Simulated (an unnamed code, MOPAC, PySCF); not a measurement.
# Bulk modulus of cubic BN: levels of theory against measurement

Reference value: 410 GPa (measured, 0 K value with the zero-point phonon effect removed, our sources range from 388 to 410; as tabulated in Mejia-Rodriguez and Trickey (2018), arXiv:1807.09216).

Task: Put these levels in order of the bulk modulus that they give for cubic BN, smallest first: CCSD(T) (PySCF), Hartree–Fock (unnamed code), MNDO semi-empirical Hartree-Fock (MOPAC), PM6 semi-empirical Hartree-Fock (MOPAC).

Result: CCSD(T) (392 GPa), Hartree–Fock (431 GPa), PM6 semi-empirical Hartree-Fock (MOPAC) (549 GPa), MNDO semi-empirical Hartree-Fock (MOPAC) (715 GPa)

Unless a cell is named, each level is at its own relaxed cell (MNDO semi-empirical Hartree-Fock (MOPAC) 6.28, PM6 semi-empirical Hartree-Fock (MOPAC) 6.02, Hartree–Fock 5.82, CCSD(T) 5.85 Å³/atom).

Errors against the reference: MNDO semi-empirical Hartree-Fock (MOPAC) +74 %, PM6 semi-empirical Hartree-Fock (MOPAC) +34 %, Hartree–Fock +5.1 %, CCSD(T) -4.4 %.

A ± on a computed value is a rough bar: the spread of its extrapolation, a floor set from checks against published values, or a statistical error. MNDO semi-empirical Hartree-Fock (MOPAC), PM6 semi-empirical Hartree-Fock (MOPAC): the method was fitted mainly to molecules. MNDO semi-empirical Hartree-Fock (MOPAC), PM6 semi-empirical Hartree-Fock (MOPAC): the run uses a supercell at the zone centre in place of a k mesh. Each level is taken at its own relaxed cell.

Differences are worked out from the printed values.
